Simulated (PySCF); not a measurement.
# C3H5N (SMILES CC1=NC1), step by step, part 2 of 2

PySCF 2.14.0. The steps go on from the part before.

### Step 4. A single-point energy at DF-CCSD(T)/6-311+G(d,p) (run 3)

mol.xyz reads:

```xyz
9

C     -0.331047     0.988994    -0.830554
C      0.306860    -0.052702     0.007085
N      1.410309    -0.519649     0.293335
C      0.205172    -1.134449     0.960338
H     -1.035194     0.525114    -1.522667
H     -0.890449     1.679253    -0.197590
H      0.425379     1.537051    -1.390535
H     -0.076452    -2.134912     0.642845
H      0.073923    -0.935000     2.020542
```

calc.py reads:

```python
from pyscf import gto, scf, cc

mol = gto.M(
    atom='mol.xyz',
    spin=0,
    basis='6-311+g**',
    verbose=4,
    max_memory=1860,
)

hf = scf.RHF(mol)
hf.kernel()

mycc = cc.CCSD(hf, frozen=4).density_fit()
mycc.kernel()
e_t = mycc.ccsd_t()
e_tot = mycc.e_tot + e_t
print('Final energy', e_tot)
dip = hf.dip_moment()
pop, q = hf.mulliken_pop()
```

Launch:

```sh
$ OMP_NUM_THREADS=1 python calc.py
```

The program printed:

```text
PySCF version 2.14.0

[INPUT] num. atoms = 9
[INPUT] num. electrons = 30
[INPUT] charge = 0
[INPUT] spin (= nelec alpha-beta = 2S) = 0
[INPUT] symmetry False subgroup None
[INPUT] Mole.unit = angstrom
[INPUT] Symbol           X                Y                Z      unit          X                Y                Z       unit  Magmom
[INPUT]  1 C     -0.331047000000   0.988994000000  -0.830554000000 AA   -0.625588164359   1.868927798838  -1.569519591662 Bohr   0.0
[INPUT]  2 C      0.306860000000  -0.052702000000   0.007085000000 AA    0.579881358584  -0.099592346217   0.013388709593 Bohr   0.0
[INPUT]  3 N      1.410309000000  -0.519649000000   0.293335000000 AA    2.665097761009  -0.981994290904   0.554322812749 Bohr   0.0
[INPUT]  4 C      0.205172000000  -1.134449000000   0.960338000000 AA    0.387718888429  -2.143797912287   1.814775807013 Bohr   0.0
[INPUT]  5 H     -1.035194000000   0.525114000000  -1.522667000000 AA   -1.956233145793   0.992321644175  -2.877423608913 Bohr   0.0
[INPUT]  6 H     -0.890449000000   1.679253000000  -0.197590000000 AA   -1.682704737893   3.173328263854  -0.373390984953 Bohr   0.0
[INPUT]  7 H      0.425379000000   1.537051000000  -1.390535000000 AA    0.803849809141   2.904605429489  -2.627730316622 Bohr   0.0
[INPUT]  8 H     -0.076452000000  -2.134912000000   0.642845000000 AA   -0.144473341675  -4.034398980047   1.214800990546 Bohr   0.0
[INPUT]  9 H      0.073923000000  -0.935000000000   2.020542000000 AA    0.139694224306  -1.766893926468   3.818271003181 Bohr   0.0

nuclear repulsion = 109.796941135552
number of shells = 60
number of NR pGTOs = 180
number of NR cGTOs = 118
basis = 6-311+g**
ecp = {}

******** <class 'pyscf.scf.hf.RHF'> ********
method = RHF
initial guess = minao
damping factor = 0
level_shift factor = 0
DIIS = <class 'pyscf.scf.diis.CDIIS'>
diis_start_cycle = 1
diis_space = 8
diis_damp = 0
SCF conv_tol = 1e-09
SCF conv_tol_grad = None
SCF max_cycles = 50
direct_scf = True
direct_scf_tol = 1e-13
Set gradient conv threshold to 3.16228e-05
Initial guess from minao.
init E= -171.854557370247
  HOMO = -0.249053879870566  LUMO = 0.049176949585183  gap/eV = 8.11527
cycle= 1 E= -170.867509214404  delta_E= 0.987  |g|= 0.457  |ddm|=  2.5
  HOMO = -0.393389756262509  LUMO = 0.0559101960926404  gap/eV = 12.22607
cycle= 2 E= -170.915321356307  delta_E= -0.0478  |g|= 0.285  |ddm|= 1.29
  HOMO = -0.393026034699871  LUMO = 0.0652840388884567  gap/eV = 12.47125
cycle= 3 E= -170.931772994225  delta_E= -0.0165  |g|= 0.067  |ddm|= 0.426
  HOMO = -0.386980838406503  LUMO = 0.0669298822756748  gap/eV = 12.35154
cycle= 4 E= -170.933231812164  delta_E= -0.00146  |g|= 0.019  |ddm|= 0.218
  HOMO = -0.393102804459295  LUMO = 0.0670512123163293  gap/eV = 12.52143
cycle= 5 E= -170.933357210159  delta_E= -0.000125  |g|= 0.00526  |ddm|= 0.0556
  HOMO = -0.392573119933187  LUMO = 0.0670813697953925  gap/eV = 12.50784
cycle= 6 E= -170.933378691184  delta_E= -2.15e-05  |g|= 0.00254  |ddm|= 0.028
  HOMO = -0.392979492518172  LUMO = 0.0671576906696777  gap/eV = 12.52097
cycle= 7 E= -170.933383719126  delta_E= -5.03e-06  |g|= 0.001  |ddm|= 0.0123
  HOMO = -0.393092540117731  LUMO = 0.0671812834392462  gap/eV = 12.52469
cycle= 8 E= -170.933384578574  delta_E= -8.59e-07  |g|= 0.000298  |ddm|= 0.00458
  HOMO = -0.39306708728157  LUMO = 0.0671846828485437  gap/eV = 12.52409
cycle= 9 E= -170.933384670159  delta_E= -9.16e-08  |g|= 9.19e-05  |ddm|= 0.00158
  HOMO = -0.393075027716708  LUMO = 0.0671867584672054  gap/eV = 12.52436
cycle= 10 E= -170.933384677332  delta_E= -7.17e-09  |g|= 3.18e-05  |ddm|= 0.000549
  HOMO = -0.39307361691129  LUMO = 0.0671862269118305  gap/eV = 12.52431
cycle= 11 E= -170.933384677867  delta_E= -5.35e-10  |g|= 7.34e-06  |ddm|= 0.000139
  HOMO = -0.393073235792675  LUMO = 0.0671862927544752  gap/eV = 12.52430
Extra cycle  E= -170.933384677898  delta_E= -3.15e-11  |g|= 3.74e-06  |ddm|= 2.19e-05
converged SCF energy = -170.933384677898
Default auxbasis heavyaug-cc-pvtz-ri is used for C 6-311+g**
Default auxbasis heavyaug-cc-pvtz-ri is used for N 6-311+g**
Default auxbasis heavyaug-cc-pvtz-ri is used for H 6-311+g**

******** <class 'pyscf.cc.dfccsd.RCCSD'> ********
CC2 = 0
CCSD nocc = 11, nmo = 114
frozen orbitals 4
max_cycle = 50
direct = 0
conv_tol = 1e-07
conv_tol_normt = 1e-05
diis_space = 6
diis_start_cycle = 0
diis_start_energy_diff = 1e+09
******** <class 'pyscf.df.df.DF'> ********
auxbasis = None
Default auxbasis heavy-aug-cc-pvtz-jkfit is used for C 6-311+g**
Default auxbasis heavy-aug-cc-pvtz-jkfit is used for N 6-311+g**
Default auxbasis heavy-aug-cc-pvtz-jkfit is used for H 6-311+g**
Init t2, MP2 energy = -171.537762847453  E_corr(MP2) -0.604378169554642
Init E_corr(RCCSD) = -0.604378169560462
cycle = 1  E_corr(RCCSD) = -0.612854619457684  dE = -0.0084764499  norm(t1,t2) = 0.0598447
cycle = 2  E_corr(RCCSD) = -0.631156514659428  dE = -0.0183018952  norm(t1,t2) = 0.0202389
cycle = 3  E_corr(RCCSD) = -0.632459017972911  dE = -0.00130250331  norm(t1,t2) = 0.00861934
cycle = 4  E_corr(RCCSD) = -0.634797740264356  dE = -0.00233872229  norm(t1,t2) = 0.00380777
cycle = 5  E_corr(RCCSD) = -0.634894138567294  dE = -9.63983029e-05  norm(t1,t2) = 0.000984783
cycle = 6  E_corr(RCCSD) = -0.634749731936008  dE = 0.000144406631  norm(t1,t2) = 0.000332567
cycle = 7  E_corr(RCCSD) = -0.634748586062738  dE = 1.14587327e-06  norm(t1,t2) = 0.0001099
cycle = 8  E_corr(RCCSD) = -0.634757821449854  dE = -9.23538712e-06  norm(t1,t2) = 4.4011e-05
cycle = 9  E_corr(RCCSD) = -0.634754295607425  dE = 3.52584243e-06  norm(t1,t2) = 1.93436e-05
cycle = 10  E_corr(RCCSD) = -0.63475488778605  dE = -5.92178626e-07  norm(t1,t2) = 6.28765e-06
cycle = 11  E_corr(RCCSD) = -0.634754812361823  dE = 7.54242273e-08  norm(t1,t2) = 2.07282e-06
RCCSD converged
E(RCCSD) = -171.5681394902602  E_corr = -0.634754812361823
RCCSD(T) correction = -0.0264571376397447
Final energy -171.59459662789996
Dipole moment(X, Y, Z, Debye): -2.71365,  1.02352, -0.59523
 ** Mulliken pop  **
pop of  0 C 1s            1.10314
pop of  0 C 2s            0.89127
pop of  0 C 3s            0.70687
pop of  0 C 4s            0.48952
pop of  0 C 5s            0.27061
pop of  0 C 2px           0.20450
pop of  0 C 2py           0.19511
pop of  0 C 2pz           0.19846
pop of  0 C 3px           0.53556
pop of  0 C 3py           0.52553
pop of  0 C 3pz           0.52873
pop of  0 C 4px           0.30908
pop of  0 C 4py           0.25440
pop of  0 C 4pz           0.27965
pop of  0 C 5px           0.01391
pop of  0 C 5py           0.02686
pop of  0 C 5pz           0.02113
pop of  0 C 3dxy          0.01613
pop of  0 C 3dyz          0.01838
pop of  0 C 3dz^2         0.00266
pop of  0 C 3dxz          0.01698
pop of  0 C 3dx2-y2       0.00469
pop of  1 C 1s            1.10343
pop of  1 C 2s            0.89052
pop of  1 C 3s            0.74910
pop of  1 C 4s            0.47070
pop of  1 C 5s           -0.30959
pop of  1 C 2px           0.24149
pop of  1 C 2py           0.18294
pop of  1 C 2pz           0.17077
pop of  1 C 3px           0.54680
pop of  1 C 3py           0.47552
pop of  1 C 3pz           0.45520
pop of  1 C 4px           0.11000
pop of  1 C 4py           0.15754
pop of  1 C 4pz           0.19574
pop of  1 C 5px          -0.01384
pop of  1 C 5py           0.02927
pop of  1 C 5pz           0.01844
pop of  1 C 3dxy          0.03516
pop of  1 C 3dyz          0.01961
pop of  1 C 3dz^2         0.01562
pop of  1 C 3dxz          0.03343
pop of  1 C 3dx2-y2       0.03024
pop of  2 N 1s            1.09506
pop of  2 N 2s            0.89972
pop of  2 N 3s            0.90127
pop of  2 N 4s            0.93028
pop of  2 N 5s           -0.01224
pop of  2 N 2px           0.27422
pop of  2 N 2py           0.21456
pop of  2 N 2pz           0.20583
pop of  2 N 3px           0.62854
pop of  2 N 3py           0.53448
pop of  2 N 3pz           0.51861
pop of  2 N 4px           0.28237
pop of  2 N 4py           0.35978
pop of  2 N 4pz           0.37751
pop of  2 N 5px          -0.00998
pop of  2 N 5py          -0.02108
pop of  2 N 5pz          -0.01433
pop of  2 N 3dxy          0.01586
pop of  2 N 3dyz          0.00257
pop of  2 N 3dz^2         0.00437
pop of  2 N 3dxz          0.01522
pop of  2 N 3dx2-y2       0.01008
pop of  3 C 1s            1.10324
pop of  3 C 2s            0.89122
pop of  3 C 3s            0.70411
pop of  3 C 4s            0.51526
pop of  3 C 5s            0.02992
pop of  3 C 2px           0.17961
pop of  3 C 2py           0.20170
pop of  3 C 2pz           0.20142
pop of  3 C 3px           0.49452
pop of  3 C 3py           0.51654
pop of  3 C 3pz           0.51511
pop of  3 C 4px           0.25807
pop of  3 C 4py           0.24418
pop of  3 C 4pz           0.24857
pop of  3 C 5px           0.01031
pop of  3 C 5py           0.03789
pop of  3 C 5pz           0.03100
pop of  3 C 3dxy          0.01416
pop of  3 C 3dyz          0.01654
pop of  3 C 3dz^2         0.02873
pop of  3 C 3dxz          0.01278
pop of  3 C 3dx2-y2       0.01977
pop of  4 H 1s            0.26180
pop of  4 H 2s            0.51291
pop of  4 H 3s            0.04872
pop of  4 H 2px           0.00979
pop of  4 H 2py           0.00582
pop of  4 H 2pz           0.00966
pop of  5 H 1s            0.26180
pop of  5 H 2s            0.51291
pop of  5 H 3s            0.04872
pop of  5 H 2px           0.00785
pop of  5 H 2py           0.00964
pop of  5 H 2pz           0.00779
pop of  6 H 1s            0.26291
pop of  6 H 2s            0.51014
pop of  6 H 3s            0.04464
pop of  6 H 2px           0.00986
pop of  6 H 2py           0.00743
pop of  6 H 2pz           0.00763
pop of  7 H 1s            0.26867
pop of  7 H 2s            0.52609
pop of  7 H 3s            0.05504
pop of  7 H 2px           0.00536
pop of  7 H 2py           0.01605
pop of  7 H 2pz           0.00447
pop of  8 H 1s            0.26867
pop of  8 H 2s            0.52609
pop of  8 H 3s            0.05504
pop of  8 H 2px           0.00443
pop of  8 H 2py           0.00400
pop of  8 H 2pz           0.01745
 ** Mulliken atomic charges  **
charge of    0C =     -0.61316
charge of    1C =      0.39192
charge of    2N =     -0.21272
charge of    3C =     -0.27466
charge of    4H =      0.15129
charge of    5H =      0.15129
charge of    6H =      0.15740
charge of    7H =      0.12433
charge of    8H =      0.12433
```

Wall time 3.1 min (1 thread of Intel Xeon at 2.50GHz (Skylake/Cascade Lake), shared host); peak memory 0.85 GiB.

### Step 5. The vertical excitations at TDA-B1LYP/def2-SVPD (density fitting, IEF-PCM water, spin of roots singlet) (run 4)

job.py reads:

```python
# CC1=NC1
from pyscf import gto, dft, tdscf, solvent

mol = gto.M(
    atom='''
C     -0.331047     0.988994    -0.830554
C      0.306860    -0.052702     0.007085
N      1.410309    -0.519649     0.293335
C      0.205172    -1.134449     0.960338
H     -1.035194     0.525114    -1.522667
H     -0.890449     1.679253    -0.197590
H      0.425379     1.537051    -1.390535
H     -0.076452    -2.134912     0.642845
H      0.073923    -0.935000     2.020542
''',
    verbose=4,
    charge=0,
    basis='def2-svpd',
    spin=0,
    max_memory=1860,
)

calc0 = dft.RKS(mol)
calc0.xc = 'b1lyp'
calc0 = calc0.density_fit()
calc0 = calc0.PCM()
calc0.with_solvent.method = 'IEF-PCM'
calc0.with_solvent.eps = 78.3553  # water
calc0.kernel()

e_tot = calc0.e_tot
print(f'total energy: {e_tot:.8f} hartree')

td = calc0.TDA()
td.nstates = 3
td.kernel()
td.analyze()
roots = td.e * 27.211386
osc = td.oscillator_strength()
print('state   eV      nm      f')
for i, (w, f) in enumerate(zip(roots, osc), 1):
    print('%3d %9.4f %8.1f %9.5f' % (i, w, 1239.842 / w, f))
```

Launch:

```sh
$ OMP_NUM_THREADS=1 python job.py
```

The program printed:

```text
PySCF version 2.14.0

[INPUT] num. atoms = 9
[INPUT] num. electrons = 30
[INPUT] charge = 0
[INPUT] spin (= nelec alpha-beta = 2S) = 0
[INPUT] symmetry False subgroup None
[INPUT] Mole.unit = angstrom
[INPUT] Symbol           X                Y                Z      unit          X                Y                Z       unit  Magmom
[INPUT]  1 C     -0.331047000000   0.988994000000  -0.830554000000 AA   -0.625588164359   1.868927798838  -1.569519591662 Bohr   0.0
[INPUT]  2 C      0.306860000000  -0.052702000000   0.007085000000 AA    0.579881358584  -0.099592346217   0.013388709593 Bohr   0.0
[INPUT]  3 N      1.410309000000  -0.519649000000   0.293335000000 AA    2.665097761009  -0.981994290904   0.554322812749 Bohr   0.0
[INPUT]  4 C      0.205172000000  -1.134449000000   0.960338000000 AA    0.387718888429  -2.143797912287   1.814775807013 Bohr   0.0
[INPUT]  5 H     -1.035194000000   0.525114000000  -1.522667000000 AA   -1.956233145793   0.992321644175  -2.877423608913 Bohr   0.0
[INPUT]  6 H     -0.890449000000   1.679253000000  -0.197590000000 AA   -1.682704737893   3.173328263854  -0.373390984953 Bohr   0.0
[INPUT]  7 H      0.425379000000   1.537051000000  -1.390535000000 AA    0.803849809141   2.904605429489  -2.627730316622 Bohr   0.0
[INPUT]  8 H     -0.076452000000  -2.134912000000   0.642845000000 AA   -0.144473341675  -4.034398980047   1.214800990546 Bohr   0.0
[INPUT]  9 H      0.073923000000  -0.935000000000   2.020542000000 AA    0.139694224306  -1.766893926468   3.818271003181 Bohr   0.0

nuclear repulsion = 109.796941135552
number of shells = 52
number of NR pGTOs = 170
number of NR cGTOs = 120
basis = def2-svpd
ecp = {}

******** <class 'pyscf.solvent._attach_solvent.PCMDFRKS'> ********
method = PCMDFRKS
initial guess = minao
damping factor = 0
level_shift factor = 0
DIIS = <class 'pyscf.scf.diis.CDIIS'>
diis_start_cycle = 1
diis_space = 8
diis_damp = 0
SCF conv_tol = 1e-09
SCF conv_tol_grad = None
SCF max_cycles = 50
direct_scf = False
XC library pyscf.dft.libxc version 7.0.0
    S. Lehtola, C. Steigemann, M. J.T. Oliveira, and M. A.L. Marques.,  SoftwareX 7, 1–5 (2018)
XC functionals = b1lyp
    C. Adamo and V. Barone.,  Chem. Phys. Lett. 274, 242 (1997)
radial grids:
    Treutler-Ahlrichs [JCP 102, 346 (1995); DOI:10.1063/1.469408] (M4) radial grids

becke partition: Becke, JCP 88, 2547 (1988); DOI:10.1063/1.454033
pruning grids: <function nwchem_prune>
grids dens level: 3
symmetrized grids: False
atomic radii adjust function: <function treutler_atomic_radii_adjust>
small_rho_cutoff = 0
******** <class 'pyscf.solvent.pcm.PCM'> (In testing) ********

WARN: PCM is an experimental feature. It is still in testing.
Features and APIs may be changed in the future.

lebedev_order = 29 (302 grids per sphere)
eps = 78.3553
frozen = False
Set gradient conv threshold to 3.16228e-05
Initial guess from minao.
tot grids = 105296
******** <class 'pyscf.df.df.DF'> ********
auxbasis = def2-svp-jkfit
PCM E_diel = -0.000286185845403244
Solvent Energy = -0.000286185845403244
init E= -172.298149661111
  HOMO = -0.2905470210913  LUMO = -0.052324990837946  gap/eV = 6.48235
PCM E_diel = -0.0140576788219214
Solvent Energy = -0.0140576788219214
cycle= 1 E= -171.778329152449  delta_E= 0.52  |g|= 0.292  |ddm|=    4
  HOMO = -0.241866978267613  LUMO = 0.0237064203092014  gap/eV = 7.22662
PCM E_diel = -0.00431050766859871
Solvent Energy = -0.00431050766859871
cycle= 2 E= -171.760751408512  delta_E= 0.0176  |g|= 0.423  |ddm|= 1.13
  HOMO = -0.276033761794859  LUMO = 0.00707682715515467  gap/eV = 7.70383
PCM E_diel = -0.0106510652045173
Solvent Energy = -0.0106510652045173
cycle= 3 E= -171.799235042121  delta_E= -0.0385  |g|= 0.0772  |ddm|= 0.616
  HOMO = -0.280831354587035  LUMO = 0.00422159651615583  gap/eV = 7.75669
PCM E_diel = -0.00935012618794201
Solvent Energy = -0.00935012618794201
cycle= 4 E= -171.800495723345  delta_E= -0.00126  |g|= 0.0235  |ddm|= 0.123
  HOMO = -0.280834593320949  LUMO = 0.00421222491139428  gap/eV = 7.75652
PCM E_diel = -0.00963669379895829
Solvent Energy = -0.00963669379895829
cycle= 5 E= -171.800624972179  delta_E= -0.000129  |g|= 0.00327  |ddm|= 0.0311
  HOMO = -0.280462911663957  LUMO = 0.00482792361558326  gap/eV = 7.76316
PCM E_diel = -0.00963013890877904
Solvent Energy = -0.00963013890877904
cycle= 6 E= -171.800627044418  delta_E= -2.07e-06  |g|= 0.00139  |ddm|= 0.0091
  HOMO = -0.280559249477626  LUMO = 0.00463118678140484  gap/eV = 7.76043
PCM E_diel = -0.00963317826548021
Solvent Energy = -0.00963317826548021
cycle= 7 E= -171.800627539549  delta_E= -4.95e-07  |g|= 0.000221  |ddm|= 0.00208
  HOMO = -0.280574553723477  LUMO = 0.00463717498466609  gap/eV = 7.76101
PCM E_diel = -0.00963398624643319
Solvent Energy = -0.00963398624643319
cycle= 8 E= -171.800627550951  delta_E= -1.14e-08  |g|= 8.7e-05  |ddm|= 0.000446
  HOMO = -0.280563061802031  LUMO = 0.00464622056201858  gap/eV = 7.76094
PCM E_diel = -0.00963409273056936
Solvent Energy = -0.00963409273056936
cycle= 9 E= -171.800627552818  delta_E= -1.87e-09  |g|= 2.12e-05  |ddm|= 0.000158
  HOMO = -0.280565870763696  LUMO = 0.00464460921125776  gap/eV = 7.76097
PCM E_diel = -0.00963433995654819
Solvent Energy = -0.00963433995654819
cycle= 10 E= -171.800627552937  delta_E= -1.19e-10  |g|= 3.06e-06  |ddm|= 3.95e-05
  HOMO = -0.280565666497759  LUMO = 0.0046450641309228  gap/eV = 7.76098
PCM E_diel = -0.00963443105631098
Solvent Energy = -0.00963443105631098
Extra cycle  E= -171.800627552937  delta_E= 1.14e-13  |g|= 3.76e-06  |ddm|= 8.03e-06
converged SCF energy = -171.800627552937
total energy: -171.80062755 hartree

******** <class 'pyscf.solvent._attach_solvent.PCMTDA'> for <class 'pyscf.solvent._attach_solvent.PCMDFRKS'> ********
nstates = 3 singlet
deg_eia_thresh = 1.000e-03
wfnsym = None
conv_tol = 1e-05
eigh lindep = 1e-12
eigh level_shift = 0
eigh max_cycle = 100

Solvent model for TDDFT:
******** <class 'pyscf.solvent.pcm.PCM'> (In testing) ********

WARN: PCM is an experimental feature. It is still in testing.
Features and APIs may be changed in the future.

lebedev_order = 29 (302 grids per sphere)
eps = 1.78
frozen = False
TDDFT non-equilibrium solvation with eps=1.78
Excitation energies (eV)
[5.71174294 7.29204646 7.68313257]

** Singlet excitation energies and oscillator strengths **
      15 -> 16        0.70485
      14 -> 16        0.38870
      15 -> 17       -0.56867
      15 -> 18       -0.10090
      14 -> 16        0.54315
      15 -> 17        0.40191

** Transition electric dipole moments (AU) **
state          X           Y           Z        Dip. S.      Osc.
  1         0.0032      0.0250      0.0287      0.0015      0.0002
  2         0.3586      0.0464     -0.0795      0.1371      0.0245
  3         0.5653     -0.5591      0.4252      0.8129      0.1530

** Transition velocity dipole moments (imaginary part, AU) **
state          X           Y           Z        Dip. S.      Osc.
  1        -0.0005     -0.0038     -0.0044      0.0000      0.0001
  2        -0.0037      0.0387     -0.0333      0.0026      0.0065
  3         0.0085     -0.1027      0.0885      0.0185      0.0436

** Transition magnetic dipole moments (imaginary part, AU) **
state          X           Y           Z
  1        -0.7616      0.6730     -0.5029
  2         0.0623      0.4973      0.5710
  3         0.0360      0.2867      0.3292
state   eV      nm      f
  1    5.7117    217.1   0.00020
  2    7.2920    170.0   0.02449
  3    7.6831    161.4   0.15302
```

It took 3.8 min on 1 thread of Intel Xeon at 2.50GHz (Skylake/Cascade Lake), shared host; peak memory 0.74 GiB.

The roots found:

| excited state | energy (eV) | strength |
| --- | --- | --- |
| 1 | 5.712 | 0.0002 |
| 2 | 7.292 | 0.0245 |
| 3 | 7.683 | 0.1530 |

### Step 6. Results

The summary covers parts 1 to 2.

| quantity | value |
| --- | --- |
| run 1, HF/cc-pV(D+d)Z: total energy at the end | -170.90303 Eh |
| run 1, HF/cc-pV(D+d)Z: dipole moment | 2.84 D |
| run 1, HF/cc-pV(D+d)Z: HOMO energy | -10.57 eV |
| run 1, HF/cc-pV(D+d)Z: LUMO energy | 4.84 eV |
| run 1, HF/cc-pV(D+d)Z: HOMO–LUMO gap | 15.42 eV |
| run 2, HF/cc-pV(D+d)Z: lowest harmonic wavenumber | 164 cm⁻¹ |
| run 2, HF/cc-pV(D+d)Z: highest harmonic wavenumber | 3313 cm⁻¹ |
| run 2, HF/cc-pV(D+d)Z: zero-point energy | 205.3 kJ/mol |
| run 2, HF/cc-pV(D+d)Z: ideal-gas entropy at 200 K (symmetry number 1 as used) | 61.2 cal/(mol K) |
| run 3, DF-CCSD(T)/6-311+G**: total energy | -171.59460 Eh |
| run 3, DF-CCSD(T)/6-311+G**: dipole moment (Hartree–Fock density) | 2.96 D |
| run 3, DF-CCSD(T)/6-311+G**: HOMO energy (Hartree–Fock orbitals) | -10.70 eV |
| run 3, DF-CCSD(T)/6-311+G**: LUMO energy (Hartree–Fock orbitals) | 1.83 eV |
| run 3, DF-CCSD(T)/6-311+G**: HOMO–LUMO gap (Hartree–Fock orbitals) | 12.52 eV |
| run 3, DF-CCSD(T)/6-311+G**: correlation energy (4 core orbitals frozen) | -661.2 mEh |
| run 3, DF-CCSD(T)/6-311+G**: (T) correction | -26.46 mEh |
| run 3, DF-CCSD(T)/6-311+G**: T1 diagnostic | 0.011 |
| run 4, TDA-B1LYP/def2-SVPD: ground-state or mean-field energy | -171.80063 Eh |
| run 4, TDA-B1LYP/def2-SVPD: dipole moment (B1LYP Kohn–Sham density) | 3.60 D |
| run 4, TDA-B1LYP/def2-SVPD: HOMO energy (B1LYP Kohn–Sham orbitals) | -7.63 eV |
| run 4, TDA-B1LYP/def2-SVPD: LUMO energy (B1LYP Kohn–Sham orbitals) | 0.13 eV |
| run 4, TDA-B1LYP/def2-SVPD: HOMO–LUMO gap (B1LYP Kohn–Sham orbitals) | 7.76 eV |
| run 4, TDA-B1LYP/def2-SVPD: solvent term in the energy | -25.3 kJ/mol |
| run 4, TDA-B1LYP/def2-SVPD: lowest singlet excitation energy | 5.71 eV |

What this shows: The optimisation (run 1, HF/cc-pV(D+d)Z) took 17 steps and changed the energy by -0.521 eV. Mulliken charges (run 1, HF/cc-pV(D+d)Z) run from -0.24 on N3 to +0.06 on H5; they depend strongly on the basis. All 21 modes (run 2, HF/cc-pV(D+d)Z) are real, so the shape is a minimum at this level. The triples (run 3, DF-CCSD(T)/6-311+G**) make up 4.0 % of the correlation energy. The brightest of the 3 transitions from the ground state lies at 7.68 eV (161 nm, f = 0.153); the lowest, at 5.71 eV, has f = 0.000. Roots above 7.6 eV lie over the negative of the HOMO energy, where those of Rydberg kind are poorly described; valence roots are less touched.
